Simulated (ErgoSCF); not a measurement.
**One shape, several levels: H2CO (formaldehyde)**

We compute a comparison of 6 runs (HF/STO-3G, HF/3-21G, HF/def2-SVP, B3LYP/6-31G**, BLYP/6-31+G*, PBE/6-311+G**) of H2CO (formaldehyde). 

The results are computed with ErgoSCF 3.8.

**What is known from experiment.**

Formaldehyde is a planar molecule in its electronic ground state, X̃ ¹A₁. The ground-state rotational constants from earlier work, based on microwave frequencies and combination differences, are A″ = 281970.572 ± 0.024 MHz, B″ = 38836.0455 ± 0.0013 MHz and C″ = 34002.2034 ± 0.0012 MHz, as quoted in [1]. A fit to the Doppler-limited ultraviolet 2₀¹4₀³ band of the vapour at 293 K and 50 Pa gives 281970.85 ± 0.27, 38836.53 ± 0.27 and 34002.67 ± 0.16 MHz [1]. The two sets differ by less than 0.5 MHz, though for C″ this is about three times the fit uncertainty; the earlier set is the more precise. All these constants include zero-point motion. Those of the equilibrium structure are higher, by roughly 1 % for A and less for B and C.

The near-ultraviolet absorption leads to the Ã ¹A₂ state, which is pyramidal at equilibrium. Laser absorption at 293 K places the origin of the 2₀¹4₀³ band at 30340.08 cm⁻¹ and that of the 2₀²4₀¹ band at 919120592 ± 48 MHz, where the uncertainty is that of the fit only and the absolute accuracy is about 600 MHz [1]. Both upper levels carry quanta of C=O stretching and out-of-plane bending, so neither origin is a vertical or a 0–0 excitation energy. The upper-state constants A′, B′ and C′ are 246402.8 ± 4.0, 33158.0 ± 1.9 and 30268.8 ± 2.3 MHz for the level 2¹4³, and 259111.6 ± 4.3, 32952.3 ± 3.3 and 29764.4 ± 3.9 MHz for 2²4¹ [1]. Data at the high-wavenumber end were excluded from the 2₀¹4₀³ fit because line positions there were strongly perturbed [1].

Dual-comb spectroscopy of the vapour, at a resolution of 50 GHz, identified individual rovibronic transitions at 873.8, 874.6 and 875.4 THz (each ± 0.1 THz) in the 4₀³ band, and at 884.5 ± 0.2, 885.3 ± 0.2 and 886.2 ± 0.1 THz in the 2₀¹4₀¹ band [2]. These are not band maxima.

Photoionization of the gas, made by pyrolysis of paraformaldehyde, gives an appearance energy of 10.88 ± 0.04 eV for H₂CO⁺, from a linear extrapolation at threshold [3]. The source finds it in excellent agreement with the literature ionization energy [3].

The vibrational frequencies come from molecules in cold solids. In an argon matrix at 11 K, formaldehyde from irradiated methanol ice has its C=O stretch at 1742.1 cm⁻¹ and its CH₂ scissoring mode at 1499.1 cm⁻¹ [5]. Formaldehyde ice at 15 K absorbs near 1727 cm⁻¹ and at 1499 and 1253 cm⁻¹ [4]; the last band is probably the CH₂ rock. Formaldehyde formed from OCS and hydrogen atoms on amorphous water ice at 10 K has bands at 1720 and 1500 cm⁻¹ [6]. The C=O stretch is thus 15 to 22 cm⁻¹ lower in the ices than in argon, presumably through stronger intermolecular interactions, while the scissoring mode hardly moves. For the C=O stretch, the argon value is the closest of these to the free molecule. Harmonic frequencies for both modes lie higher than the observed fundamentals, by roughly 30 cm⁻¹, because of anharmonicity.

Sources

[1] "Spectroscopy of formaldehyde in the 30140-30790cm^-1 range" (2008, arXiv:0804.0207)
[2] "Broadband near-ultraviolet dual comb spectroscopy" (2023, arXiv:2312.07038)
[3] "Experimental Characterization of the Isomer-Selective Generation of the Astrochemically Relevant Hydroxymethylene Radical Cation (HCOH•+/DCOH•+)" (2024, doi:10.1021/acs.jpclett.4c02374)
[4] "H-atom addition and abstraction reactions in mixed CO, H2CO and CH3OH ices: an extended view on complex organic molecule formation" (2016, arXiv:1606.01049)
[5] "VIZSLA -- Versatile Ice Zigzag Sublimation Setup for Laboratory Astrochemistry" (2021, arXiv:2107.00445)
[6] "Successive H-atom addition to solid OCS on compact amorphous solid water" (2021, arXiv:2109.02296)

This is context; the session makes no direct comparison.

### 1 The molecule

The species is H2CO (4 atoms), meant as a singlet with charge 0. As SMILES, `C=O`. Geometry: relaxed at PBE0-D4/def2-TZVP.

Bond lengths: C1–O2 1.195 Å, C1–H3 1.109 Å, C1–H4 1.109 Å. Angles: O2–C1–H3 122.0°, O2–C1–H4 122.0°, H3–C1–H4 116.0°.

### 2 A single-point energy at HF/STO-3G (run 1)

File job.ego:

```
# single point, CH2O
set_nthreads("env")
molecule_inline Angstrom
C       -0.002800      -0.002200      -0.003300
O        0.692000       0.544400       0.801300
H       -0.544800       0.559700      -0.790500
H       -0.144300      -1.101900      -0.007500
EOF
scf.use_diagonalization = 1
scf.output_mulliken_pop = 1
scf.max_number_of_iterations = 120
tmpdir = "."
basis = "STO-3G"
run "HF"
```

The basis set STO-3G is read from a file made from the Basis Set Exchange's data (not shown).

The run is started by

```console
$ ergo job.ego
```

The program printed:

```text
[...]
INSC SCF_general constructor, number of basis functions: 12
[...]
INSC Energy   1 =        -92.43384565399
[...]
INDE E_LUMO =          0.29051215839
[...]
INSC Energy  11 =       -112.35317766262  ( diff     -0.000000000003610 )
[...]
RESC CONVERGED after  11 iterations.
RESC FINAL ENERGY:       -112.35317766262
[...]
INSC SCF: dipole_moment_x [atomic units] =      -0.34409810
INSC SCF: dipole_moment_y [atomic units] =      -0.27066833
INSC SCF: dipole_moment_z [atomic units] =      -0.39846815
[...]
```

Wall time 0.52 s (1 thread of Arm Neoverse V2, shared host); peak memory 0.26 GiB.

### 3 The energy at HF/3-21G (run 2)

File input.xyz:

```xyz
4

C     -0.002800    -0.002200    -0.003300
O      0.692000     0.544400     0.801300
H     -0.544800     0.559700    -0.790500
H     -0.144300    -1.101900    -0.007500
```

File ergo.in:

```
# CH2O, HF
set_nthreads(1)
scf.use_diagonalization = 1
basis = "3-21G"
scf.output_mulliken_pop = 1
tmpdir = "."
scf.max_number_of_iterations = 120
molecule "input.xyz"
run "HF"
```

The basis set 3-21G is read from a file made from the Basis Set Exchange's data (not shown).

The run is started by

```console
$ ergo < ergo.in
```

The program printed:

```text
[...]
INSC SCF_general constructor, number of basis functions: 22
[...]
INSC Energy   1 =        -68.35216290332
[...]
INDE E_LUMO =          0.15070882166
[...]
INSC Energy  16 =       -113.22076331445  ( diff     -0.000000000001620 )
[...]
RESC CONVERGED after  16 iterations.
RESC FINAL ENERGY:       -113.22076331445
[...]
INSC SCF: dipole_moment_x [atomic units] =      -0.59318380
INSC SCF: dipole_moment_y [atomic units] =      -0.46660475
INSC SCF: dipole_moment_z [atomic units] =      -0.68691700
[...]
```

It took 0.64 s on 1 thread of Arm Neoverse V2, shared host; peak memory 0.26 GiB.

### 4 The energy at HF/def2-SVP (run 3)

File input.ego:

```
set_nthreads(1)
tmpdir = "."
basis = "def2-SVP"
scf.max_number_of_iterations = 120
scf.use_diagonalization = 1
scf.output_mulliken_pop = 1
molecule_inline Angstrom
C       -0.002800      -0.002200      -0.003300
O        0.692000       0.544400       0.801300
H       -0.544800       0.559700      -0.790500
H       -0.144300      -1.101900      -0.007500
EOF
run "HF"
```

The basis set def2-SVP is read from a file made from the Basis Set Exchange's data (not shown).

The run is started by

```console
$ ergo input.ego
```

The program printed:

```text
[...]
INSC SCF_general constructor, number of basis functions: 38
[...]
INSC Energy   1 =        -41.46766602219
[...]
INDE E_LUMO =          0.13441631181
[...]
INSC Energy  17 =       -113.77914580210  ( diff     -0.000000000000682 )
[...]
RESC CONVERGED after  17 iterations.
RESC FINAL ENERGY:       -113.77914580210
[...]
INSC SCF: dipole_moment_x [atomic units] =      -0.62377057
INSC SCF: dipole_moment_y [atomic units] =      -0.49067526
INSC SCF: dipole_moment_z [atomic units] =      -0.72233979
[...]
```

Run time: 2.5 s. Hardware: 1 thread of Arm Neoverse V2, shared host; peak memory 0.26 GiB.

Runs 4 to 5 aren't shown in full; the table further down has their settings and results.

### 5 A single-point energy at PBE/6-311+G(d,p) (run 6)

File ergo.in:

```
set_nthreads(1)
tmpdir = "."
XC.sparse_mode = 0
XC.radint = 1e-11
scf.use_diagonalization = 1
XC.angint = 41
basis = "6-311+G**"
scf.max_number_of_iterations = 120
spin_polarization = 0
scf.output_mulliken_pop = 1
molecule_inline
C  -0.00529123 -0.00415740 -0.00623610
O  1.30769048 1.02876690 1.51423754
H  -1.02952279 1.05767971 -1.49382850
H  -0.27268748 -2.08228922 -0.01417295
EOF
run "PBE"
```

The basis set 6-311+G** is read from a file made from the Basis Set Exchange's data (not shown).

The run is started by

```console
$ ergo ergo.in
```

The program printed:

```text
[...]
INDF Weighted mixed functional:
[...]
INSC Energy   1 =        -49.86449978927
[...]
INDE E_LUMO =         -0.09588369928
[...]
INSC Energy  30 =       -114.40711286193  ( diff      0.000000000000227 )
[...]
RESC CONVERGED after  30 iterations.
RESC FINAL ENERGY:       -114.40711286193
[...]
INSC SCF: dipole_moment_x [atomic units] =      -0.51906951
INSC SCF: dipole_moment_y [atomic units] =      -0.40829967
INSC SCF: dipole_moment_z [atomic units] =      -0.60109053
[...]
```

It took 6.9 s on 1 thread of Arm Neoverse V2, shared host; peak memory 0.26 GiB.

### 6 The series

| run | level | integration grid | radint | energy (Eh) | dipole moment (D) | wall time |
| --- | --- | --- | --- | --- | --- | --- |
| 1 | HF/STO-3G | – | – | -112.353178 | 1.50 | 0.52 s |
| 2 | HF/3-21G | – | – | -113.220763 | 2.59 | 0.64 s |
| 3 | HF/def2-SVP | – | – | -113.779146 | 2.73 | 2.5 s |
| 4 | B3LYP/6-31G** (spherical functions) | Turbo | 1e-11 | -114.500629 | 2.13 | 5.7 s |
| 5 | BLYP/6-31+G* (spherical functions) | Turbo | 1e-11 | -114.478905 | 2.31 | 4.5 s |
| 6 | PBE/6-311+G** | Turbo | 1e-11 | -114.407113 | 2.27 | 6.9 s |

### 7 Summary of results

| quantity | value |
| --- | --- |
| run 6: total energy | -114.40711 Eh |
| run 6: dipole moment | 2.27 D |

The dipole moment (its size) runs from 1.50 D (HF/STO-3G) to 2.73 D (HF/def2-SVP). Totals of different functionals can't be ranked against each other. In run 1 the basis is minimal, so the values are rough. All runs together took 21 s, the longest 6.9 s.
